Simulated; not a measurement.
**Zinc-blende InSb: properties by level of theory**

Reference values: lattice constant a 6.468 Å (measured, static lattice: zero-point anharmonic expansion removed; as tabulated in Mejia-Rodriguez and Trickey (2018), arXiv:1807.09216); bulk modulus 46.1 GPa (measured, 0 K value with the zero-point phonon effect removed; as tabulated in Mejia-Rodriguez and Trickey (2018), arXiv:1807.09216); cohesive energy 2.81 eV/atom (measured, static lattice: zero-point vibration energy added, our sources range from 2.79 to 2.90; as tabulated in Mejia-Rodriguez and Trickey (2018), arXiv:1807.09216); band gap 0.26 eV (measured, zero-point shift of 0.02 eV (the table's estimate, ZP (est)) added back here, E0, Γ; inputs from arXiv:2302.06325); formation enthalpy -0.16 eV/atom (measured, 298 K, not corrected to a static lattice; as tabulated in Zhang et al. (2018), doi:10.1038/s41524-018-0065-z).

| level (code) | lattice parameter a (Å) | bulk modulus B0 (GPa) | cohesive energy (eV/atom) | band gap (eV) | enthalpy of formation (eV/atom) |
|---|---|---|---|---|---|
| LDA | 6.450 | 46.6 | 3.45 | 0.00 | -0.087 |
| PBE | 6.635 | 36.7 | 2.63 | 0.00 | (withheld) |
| r²SCAN | 6.556 | (withheld) | 2.72 | (withheld) | -0.248 |
| r²SCAN0 | (withheld) | (withheld) | 2.67 | (withheld) | (withheld) |
| r²SCANh | (withheld) | 46.0 | (withheld) | 0.62 | -0.282 |

**Question.** Fill in the missing entries.

**Answer.** 
- PBE, enthalpy of formation (eV/atom): -0.126
- r²SCAN, bulk modulus B0 (GPa): 43.3
- r²SCAN, band gap (eV): 0.24
- r²SCAN0, lattice parameter a (Å): 6.502
- r²SCAN0, bulk modulus B0 (GPa): 49.2
- r²SCAN0, band gap (eV): 1.23
- r²SCAN0, enthalpy of formation (eV/atom): -0.340
- r²SCANh, lattice parameter a (Å): 6.533
- r²SCANh, cohesive energy (eV/atom): 2.70

Differences from the reference values (errors of the level alone only where the reference is corrected to a static lattice):

```tsv
level	lattice constant a (%)	bulk modulus (%)	formation enthalpy (eV/atom)
LDA	-0.28	+1.1	+0.073
PBE	+2.58	-20	+0.034
r²SCAN	+1.36	-6.1	-0.088
r²SCAN0	+0.53	+6.7	-0.180
r²SCANh	+1.00	-0.2	-0.122
```

Nearest: lattice constant a, LDA; bulk modulus, not ranked (one source); formation enthalpy, PBE.

Computed values are for a static lattice. Spin–orbit coupling is included only where a level's name says +SOC; with heavier elements it mostly lowers gaps and can invert bands. A gap of zero means that the bands touch or overlap; how far they overlap is not shown.  Band gaps are at the measured cell. Cutoffs and k meshes differ between the levels. The program's density-functional and Hartree–Fock values are scalar-relativistic unless marked +SOC, with PAW data made under PBE.

The program's density-functional and Hartree–Fock values are scalar-relativistic unless marked +SOC, with PAW data made under PBE.

Differences are worked out from the printed values.

Free atoms are spin-polarised, in the lowest state found; at levels without +SOC their spin–orbit coupling is left out.

The computed numbers hold no vibrational or temperature effects.
